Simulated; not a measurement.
**HO+ (singlet): PBE, revPBE, r2SCAN, PBE0, B3LYP over a scan of the distance O1–H2, cc-pVTZ**

How well do these functionals follow the top wave-function level for HO+ (singlet) over a scan of the distance O1–H2?

Computed with an electronic-structure code, Gaussian basis. Level: cc-pVTZ, all electrons in the functionals.

To be run: PBE, revPBE, r2SCAN, PBE0, B3LYP, at 0.916 Å; 1.037 Å; 1.133 Å; 1.427 Å; 1.926 Å; 2.867 Å.

14 further runs of the same task are left out: 1 for a mislabelled method, 3 for a known fault of the program, 8 that didn't finish, 2 set aside as unsound or not needed.

## (1) The geometry

The geometry derives from a PBE0/def2-TZVP stationary point (not a proven minimum). One bond is set to the value named and the two fragments are kept rigid.

2 atoms, charge 1, spin multiplicity 1.

Atoms are counted from 1 here; the program's logs count them from 0.

Bond lengths: O1–H2 1.037 Å.

No dispersion term is added. B3LYP takes the VWN-RPA correlation.

The geometry shown and the zero of energy belong to the point 1.037 Å. The yardstick, UCCSD(T), and other wave-function levels (R restricted, U unrestricted, valence and pair active spaces) come from earlier runs.

## (2) PBE, 0.916 Å

in.yaml reads:

```yaml
crystal:
  periodic: [false, false, false]
  atoms:
    - {symbol: O, position_ang: [0.000000, 0.000000, 0.000000]}
    - {symbol: H, position_ang: [0.000000, 0.000000, 0.916000]}
basis:
  gaussian: {orbitals: cc-pVTZ}
total_charge: 1
magnetization: {spin_polarized: true, initial_magnetization: 0}
hamiltonian: {xc: {name: PBE}}
output: {orbitals: {seedname: orbitals}}
```

The run is started by

```bash
dft run in.yaml --threads 1 --pin off --events-out ev --progress --plain --max-ram 2393MiB
```

Log (excerpt; [...] marks lines left out):

```text
Functional definition: PBE
  name "PBE"
  cite "Perdew, Burke & Ernzerhof, Phys. Rev. Lett. 77, 3865 (1996) doi:10.1103/PhysRevLett.77.3865"
  parent pbe
[...]
227 factors; their error is unknown
[...]
mean field -2045.08234263 eV, -75.1553898850 hartree, gradient 2.1e-5 eV, S^2 1.002534; 7 other end points of the search recorded, 0 dependent functions left out
reference -2045.08235198 eV, -75.1553902287 hartree; 4, 4 occupied and 40, 40 virtual orbitals, 227 factors
Total energy: -2045.08235198 eV, -75.1553902287 hartree
```

Run time: 3.6 s. Hardware: 1 thread of Intel Xeon at 2.50GHz, shared host.

From the report: ⟨S²⟩ of the determinant 1.003 (pure singlet: 0.00). The determinant is far from a pure spin state, so its energy mixes those of several spin states (harmless only where they are near-degenerate, as at dissociation).

## (3) PBE, 1.037 Å

Edit in.yaml of step 2 so:

```diff
@@ -4,3 +4,3 @@
     - {symbol: O, position_ang: [0.000000, 0.000000, 0.000000]}
-    - {symbol: H, position_ang: [0.000000, 0.000000, 0.916000]}
+    - {symbol: H, position_ang: [0.000000, 0.000000, 1.036612]}
 basis:
```

Same command.

Log (excerpt; [...] marks lines left out):

```text
Functional definition: PBE
  name "PBE"
  cite "Perdew, Burke & Ernzerhof, Phys. Rev. Lett. 77, 3865 (1996) doi:10.1103/PhysRevLett.77.3865"
  parent pbe
[...]
227 factors; their error is unknown
[...]
mean field -2045.45066858 eV, -75.1689256140 hartree, gradient 2.0e-5 eV, S^2 1.002560; 10 other end points of the search recorded, 0 dependent functions left out
reference -2045.45067958 eV, -75.1689260182 hartree; 4, 4 occupied and 40, 40 virtual orbitals, 227 factors
Total energy: -2045.45067958 eV, -75.1689260182 hartree
```

Wall time 4.3 s (1 thread of Intel Xeon at 2.50GHz, shared host).

From the report: ⟨S²⟩ of the determinant 1.003 (pure singlet: 0.00). The determinant is far from a pure spin state, so its energy mixes those of several spin states (harmless only where they are near-degenerate, as at dissociation).

## (4) PBE, 1.133 Å

Edit in.yaml of step 3 so:

```diff
@@ -4,3 +4,3 @@
     - {symbol: O, position_ang: [0.000000, 0.000000, 0.000000]}
-    - {symbol: H, position_ang: [0.000000, 0.000000, 1.036612]}
+    - {symbol: H, position_ang: [0.000000, 0.000000, 1.133000]}
 basis:
```

Same command.

Log (excerpt; [...] marks lines left out):

```text
Functional definition: PBE
  name "PBE"
  cite "Perdew, Burke & Ernzerhof, Phys. Rev. Lett. 77, 3865 (1996) doi:10.1103/PhysRevLett.77.3865"
  parent pbe
[...]
227 factors; their error is unknown
[...]
mean field -2045.36379775 eV, -75.1657331698 hartree, gradient 1.9e-5 eV, S^2 1.002575; 8 other end points of the search recorded, 0 dependent functions left out
reference -2045.36380970 eV, -75.1657336089 hartree; 4, 4 occupied and 40, 40 virtual orbitals, 227 factors
Total energy: -2045.36380970 eV, -75.1657336089 hartree
```

It took 3.6 s on 1 thread of Intel Xeon at 2.50GHz, shared host.

From the report: ⟨S²⟩ of the determinant 1.003 (pure singlet: 0.00). The determinant is far from a pure spin state, so its energy mixes those of several spin states (harmless only where they are near-degenerate, as at dissociation).

From 1.037 Å: +0.087 eV.

## (5) PBE, 1.427 Å

Edit in.yaml of step 4 so:

```diff
@@ -4,3 +4,3 @@
     - {symbol: O, position_ang: [0.000000, 0.000000, 0.000000]}
-    - {symbol: H, position_ang: [0.000000, 0.000000, 1.133000]}
+    - {symbol: H, position_ang: [0.000000, 0.000000, 1.427000]}
 basis:
```

Launched as before.

Log (excerpt; [...] marks lines left out):

```text
Functional definition: PBE
  name "PBE"
  cite "Perdew, Burke & Ernzerhof, Phys. Rev. Lett. 77, 3865 (1996) doi:10.1103/PhysRevLett.77.3865"
  parent pbe
[...]
227 factors; their error is unknown
[...]
mean field -2044.42695858 eV, -75.1313049653 hartree, gradient 2.1e-5 eV, S^2 1.002603; 7 other end points of the search recorded, 0 dependent functions left out
reference -2044.42697414 eV, -75.1313055371 hartree; 4, 4 occupied and 40, 40 virtual orbitals, 227 factors
Total energy: -2044.42697414 eV, -75.1313055371 hartree
```

It took 3.2 s on 1 thread of Intel Xeon at 2.50GHz, shared host.

From the report: ⟨S²⟩ of the determinant 1.003 (pure singlet: 0.00). The determinant is far from a pure spin state, so its energy mixes those of several spin states (harmless only where they are near-degenerate, as at dissociation).

From 1.037 Å: +1.024 eV.

## (6) PBE, 1.926 Å

Edit in.yaml of step 5 so:

```diff
@@ -4,3 +4,3 @@
     - {symbol: O, position_ang: [0.000000, 0.000000, 0.000000]}
-    - {symbol: H, position_ang: [0.000000, 0.000000, 1.427000]}
+    - {symbol: H, position_ang: [0.000000, 0.000000, 1.926000]}
 basis:
```

Same command.

Log (excerpt; [...] marks lines left out):

```text
Functional definition: PBE
  name "PBE"
  cite "Perdew, Burke & Ernzerhof, Phys. Rev. Lett. 77, 3865 (1996) doi:10.1103/PhysRevLett.77.3865"
  parent pbe
[...]
227 factors; their error is unknown
[...]
mean field -2042.88500562 eV, -75.0746392393 hartree, gradient 8.0e-6 eV, S^2 1.002619; 11 other end points of the search recorded, 0 dependent functions left out
reference -2042.88502430 eV, -75.0746399257 hartree; 4, 4 occupied and 40, 40 virtual orbitals, 227 factors
Total energy: -2042.88502430 eV, -75.0746399257 hartree
```

It took 4.7 s on 1 thread of Intel Xeon at 2.50GHz, shared host.

From the report: ⟨S²⟩ of the determinant 1.003 (pure singlet: 0.00). The determinant is far from a pure spin state, so its energy mixes those of several spin states (harmless only where they are near-degenerate, as at dissociation).

From 1.037 Å: +2.566 eV.

## (7) PBE, 2.867 Å

Edit in.yaml of step 6 so:

```diff
@@ -4,3 +4,3 @@
     - {symbol: O, position_ang: [0.000000, 0.000000, 0.000000]}
-    - {symbol: H, position_ang: [0.000000, 0.000000, 1.926000]}
+    - {symbol: H, position_ang: [0.000000, 0.000000, 2.867000]}
 basis:
```

The command is unchanged.

Log (excerpt; [...] marks lines left out):

```text
Functional definition: PBE
  name "PBE"
  cite "Perdew, Burke & Ernzerhof, Phys. Rev. Lett. 77, 3865 (1996) doi:10.1103/PhysRevLett.77.3865"
  parent pbe
[...]
227 factors; their error is unknown
[...]
mean field -2041.99219419 eV, -75.0418290245 hartree, gradient 3.8e-6 eV, S^2 1.390957; 18 other end points of the search recorded, 0 dependent functions left out
reference -2041.99221732 eV, -75.0418298745 hartree; 4, 4 occupied and 40, 40 virtual orbitals, 227 factors
Total energy: -2041.99221732 eV, -75.0418298745 hartree
```

Run time: 11 s. Hardware: 1 thread of Intel Xeon at 2.50GHz, shared host.

From the report: ⟨S²⟩ of the determinant 1.391 (pure singlet: 0.00). The determinant is far from a pure spin state, so its energy mixes those of several spin states (harmless only where they are near-degenerate, as at dissociation).

From 1.037 Å: +3.458 eV.

## (8) revPBE, 0.916 Å

in.yaml reads:

```yaml
crystal:
  periodic: [false, false, false]
  atoms:
    - {symbol: O, position_ang: [0.000000, 0.000000, 0.000000]}
    - {symbol: H, position_ang: [0.000000, 0.000000, 0.916000]}
basis:
  gaussian: {orbitals: cc-pVTZ}
total_charge: 1
magnetization: {spin_polarized: true, initial_magnetization: 0}
hamiltonian: {xc: {name: revPBE}}
```

The command is unchanged.

Log (excerpt; [...] marks lines left out):

```text
Functional definition: revPBE
  name "revPBE"
  cite "Zhang & Yang, Phys. Rev. Lett. 80, 890 (1998) doi:10.1103/PhysRevLett.80.890"
  cite "Perdew, Burke & Ernzerhof, Phys. Rev. Lett. 77, 3865 (1996) doi:10.1103/PhysRevLett.77.3865"
[...]
227 factors; their error is unknown
[...]
mean field -2046.83698613 eV, -75.2198718444 hartree, gradient 2.5e-5 eV, S^2 1.002788; 7 other end points of the search recorded, 0 dependent functions left out
reference -2046.83699773 eV, -75.2198722707 hartree; 4, 4 occupied and 40, 40 virtual orbitals, 227 factors
Total energy: -2046.83699773 eV, -75.2198722707 hartree
```

It took 2.7 s on 1 thread of Intel Xeon at 2.50GHz, shared host.

From the report: ⟨S²⟩ of the determinant 1.003 (pure singlet: 0.00). The determinant is far from a pure spin state, so its energy mixes those of several spin states (harmless only where they are near-degenerate, as at dissociation).

## (9) revPBE, 1.037 Å

Edit in.yaml of step 8 so:

```diff
@@ -4,3 +4,3 @@
     - {symbol: O, position_ang: [0.000000, 0.000000, 0.000000]}
-    - {symbol: H, position_ang: [0.000000, 0.000000, 0.916000]}
+    - {symbol: H, position_ang: [0.000000, 0.000000, 1.036612]}
 basis:
```

The command is unchanged.

Log (excerpt; [...] marks lines left out):

```text
Functional definition: revPBE
  name "revPBE"
  cite "Zhang & Yang, Phys. Rev. Lett. 80, 890 (1998) doi:10.1103/PhysRevLett.80.890"
  cite "Perdew, Burke & Ernzerhof, Phys. Rev. Lett. 77, 3865 (1996) doi:10.1103/PhysRevLett.77.3865"
[...]
227 factors; their error is unknown
[...]
mean field -2047.20058478 eV, -75.2332338483 hartree, gradient 5.2e-6 eV, S^2 1.002814; 10 other end points of the search recorded, 0 dependent functions left out
reference -2047.20059844 eV, -75.2332343501 hartree; 4, 4 occupied and 40, 40 virtual orbitals, 227 factors
Total energy: -2047.20059844 eV, -75.2332343501 hartree
```

It took 4.1 s on 1 thread of Intel Xeon at 2.50GHz, shared host.

From the report: ⟨S²⟩ of the determinant 1.003 (pure singlet: 0.00). The determinant is far from a pure spin state, so its energy mixes those of several spin states (harmless only where they are near-degenerate, as at dissociation).

## (10) revPBE, 1.133 Å

Edit in.yaml of step 9 so:

```diff
@@ -4,3 +4,3 @@
     - {symbol: O, position_ang: [0.000000, 0.000000, 0.000000]}
-    - {symbol: H, position_ang: [0.000000, 0.000000, 1.036612]}
+    - {symbol: H, position_ang: [0.000000, 0.000000, 1.133000]}
 basis:
```

The command is unchanged.

Log (excerpt; [...] marks lines left out):

```text
Functional definition: revPBE
  name "revPBE"
  cite "Zhang & Yang, Phys. Rev. Lett. 80, 890 (1998) doi:10.1103/PhysRevLett.80.890"
  cite "Perdew, Burke & Ernzerhof, Phys. Rev. Lett. 77, 3865 (1996) doi:10.1103/PhysRevLett.77.3865"
[...]
227 factors; their error is unknown
[...]
mean field -2047.11045742 eV, -75.2299217288 hartree, gradient 7.1e-6 eV, S^2 1.002829; 8 other end points of the search recorded, 0 dependent functions left out
reference -2047.11047223 eV, -75.2299222732 hartree; 4, 4 occupied and 40, 40 virtual orbitals, 227 factors
Total energy: -2047.11047223 eV, -75.2299222732 hartree
```

It took 2.9 s on 1 thread of Intel Xeon at 2.50GHz, shared host.

From the report: ⟨S²⟩ of the determinant 1.003 (pure singlet: 0.00). The determinant is far from a pure spin state, so its energy mixes those of several spin states (harmless only where they are near-degenerate, as at dissociation).

From 1.037 Å: +0.090 eV.

## (11) revPBE, 1.427 Å

Edit in.yaml of step 10 so:

```diff
@@ -4,3 +4,3 @@
     - {symbol: O, position_ang: [0.000000, 0.000000, 0.000000]}
-    - {symbol: H, position_ang: [0.000000, 0.000000, 1.133000]}
+    - {symbol: H, position_ang: [0.000000, 0.000000, 1.427000]}
 basis:
```

Same command.

Log (excerpt; [...] marks lines left out):

```text
Functional definition: revPBE
  name "revPBE"
  cite "Zhang & Yang, Phys. Rev. Lett. 80, 890 (1998) doi:10.1103/PhysRevLett.80.890"
  cite "Perdew, Burke & Ernzerhof, Phys. Rev. Lett. 77, 3865 (1996) doi:10.1103/PhysRevLett.77.3865"
[...]
227 factors; their error is unknown
[...]
mean field -2046.16733736 eV, -75.1952627058 hartree, gradient 1.3e-5 eV, S^2 1.002860; 6 other end points of the search recorded, 0 dependent functions left out
reference -2046.16735662 eV, -75.1952634137 hartree; 4, 4 occupied and 40, 40 virtual orbitals, 227 factors
Total energy: -2046.16735662 eV, -75.1952634137 hartree
```

It took 3.3 s on 1 thread of Intel Xeon at 2.50GHz, shared host.

From the report: ⟨S²⟩ of the determinant 1.003 (pure singlet: 0.00). The determinant is far from a pure spin state, so its energy mixes those of several spin states (harmless only where they are near-degenerate, as at dissociation).

From 1.037 Å: +1.033 eV.

## (12) revPBE, 1.926 Å

Edit in.yaml of step 11 so:

```diff
@@ -4,3 +4,3 @@
     - {symbol: O, position_ang: [0.000000, 0.000000, 0.000000]}
-    - {symbol: H, position_ang: [0.000000, 0.000000, 1.427000]}
+    - {symbol: H, position_ang: [0.000000, 0.000000, 1.926000]}
 basis:
```

Same command.

Log (excerpt; [...] marks lines left out):

```text
Functional definition: revPBE
  name "revPBE"
  cite "Zhang & Yang, Phys. Rev. Lett. 80, 890 (1998) doi:10.1103/PhysRevLett.80.890"
  cite "Perdew, Burke & Ernzerhof, Phys. Rev. Lett. 77, 3865 (1996) doi:10.1103/PhysRevLett.77.3865"
[...]
227 factors; their error is unknown
[...]
mean field -2044.62667907 eV, -75.1386445582 hartree, gradient 7.1e-6 eV, S^2 1.002877; 11 other end points of the search recorded, 0 dependent functions left out
reference -2044.62670230 eV, -75.1386454116 hartree; 4, 4 occupied and 40, 40 virtual orbitals, 227 factors
Total energy: -2044.62670230 eV, -75.1386454116 hartree
```

It took 5 s on 1 thread of Intel Xeon at 2.50GHz, shared host.

From the report: ⟨S²⟩ of the determinant 1.003 (pure singlet: 0.00). The determinant is far from a pure spin state, so its energy mixes those of several spin states (harmless only where they are near-degenerate, as at dissociation).

From 1.037 Å: +2.574 eV.

## (13) revPBE, 2.867 Å

Edit in.yaml of step 12 so:

```diff
@@ -4,3 +4,3 @@
     - {symbol: O, position_ang: [0.000000, 0.000000, 0.000000]}
-    - {symbol: H, position_ang: [0.000000, 0.000000, 1.926000]}
+    - {symbol: H, position_ang: [0.000000, 0.000000, 2.867000]}
 basis:
```

Launched as before.

Log (excerpt; [...] marks lines left out):

```text
Functional definition: revPBE
  name "revPBE"
  cite "Zhang & Yang, Phys. Rev. Lett. 80, 890 (1998) doi:10.1103/PhysRevLett.80.890"
  cite "Perdew, Burke & Ernzerhof, Phys. Rev. Lett. 77, 3865 (1996) doi:10.1103/PhysRevLett.77.3865"
[...]
227 factors; their error is unknown
[...]
mean field -2043.76975251 eV, -75.1071530877 hartree, gradient 1.5e-6 eV, S^2 1.403236; 20 other end points of the search recorded, 0 dependent functions left out
reference -2043.76978122 eV, -75.1071541430 hartree; 4, 4 occupied and 40, 40 virtual orbitals, 227 factors
Total energy: -2043.76978122 eV, -75.1071541430 hartree
```

It took 11 s on 1 thread of Intel Xeon at 2.50GHz, shared host.

From the report: ⟨S²⟩ of the determinant 1.403 (pure singlet: 0.00). The determinant is far from a pure spin state, so its energy mixes those of several spin states (harmless only where they are near-degenerate, as at dissociation).

From 1.037 Å: +3.431 eV.

## (14) r2SCAN, 0.916 Å

in.yaml reads:

```yaml
crystal:
  periodic: [false, false, false]
  atoms:
    - {symbol: O, position_ang: [0.000000, 0.000000, 0.000000]}
    - {symbol: H, position_ang: [0.000000, 0.000000, 0.916000]}
basis:
  gaussian: {orbitals: cc-pVTZ}
total_charge: 1
magnetization: {spin_polarized: true, initial_magnetization: 0}
hamiltonian: {xc: {name: r2SCAN}}
```

Same command.

Log (excerpt; [...] marks lines left out):

```text
Functional definition: r2SCAN
  name "r2SCAN"
  cite "Furness, Kaplan, Ning, Perdew & Sun, J. Phys. Chem. Lett. 11, 8208 (2020) doi:10.1021/acs.jpclett.0c02405"
  cite "Furness, Kaplan, Ning, Perdew & Sun, J. Phys. Chem. Lett. 11, 9248 (2020) doi:10.1021/acs.jpclett.0c03077"
  parent r2scan
[...]
227 factors; their error is unknown
[...]
mean field -2046.59095955 eV, -75.2108305341 hartree, gradient 5.7e-5 eV, S^2 1.005010; 5 other end points of the search recorded, 0 dependent functions left out
reference -2046.59096208 eV, -75.2108306271 hartree; 4, 4 occupied and 40, 40 virtual orbitals, 227 factors
Total energy: -2046.59096208 eV, -75.2108306271 hartree
```

It took 5.5 s on 1 thread of Intel Xeon at 2.50GHz, shared host.

From the report: ⟨S²⟩ of the determinant 1.005 (pure singlet: 0.00). The determinant is far from a pure spin state, so its energy mixes those of several spin states (harmless only where they are near-degenerate, as at dissociation).

(Part 1 of 3 ends here.)
